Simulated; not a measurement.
For antiferromagnetic bcc Cr, PBE-D4 (plane waves, PAW) gives:

| Quantity | Result |
|---|---|
| lattice constant a | 2.835 Å |
| magnetic moment | 0.70 μB |

Question: What does PBE0 (PAW) give for the same quantities?

Answer: 
- lattice constant a: 3.045 Å (increases by 7.4 %)
- magnetic moment: 3.15 μB (rises by 2.45 μB)

For comparison: lattice constant a 2.877 Å (measured, corrected for temperature and zero-point phonon effects; as tabulated in Levämäki et al. (2014), arXiv:1402.3671).

Changes are worked out from the printed values.

Unless a cell is named, each level is at its own relaxed cell (PBE-D4 11.39, PBE0 14.11 Å³/atom).

Spin-polarised runs: PBE-D4 (opposed moments), PBE0 (opposed moments).

Caveats: the cell's volume is over a tenth larger than the measured one, in a high-moment state with a gap of 0.42 eV on the 10×10×10 k-mesh, whereas real chromium is a metal; whether a low-moment state lies lower was not tested (PBE0); the commensurate order stands in for chromium's spin-density wave, and the size of the moments varies much between levels (PBE-D4, PBE0). The program's density-functional and Hartree–Fock values are scalar-relativistic unless marked +SOC, with PAW data made under PBE.
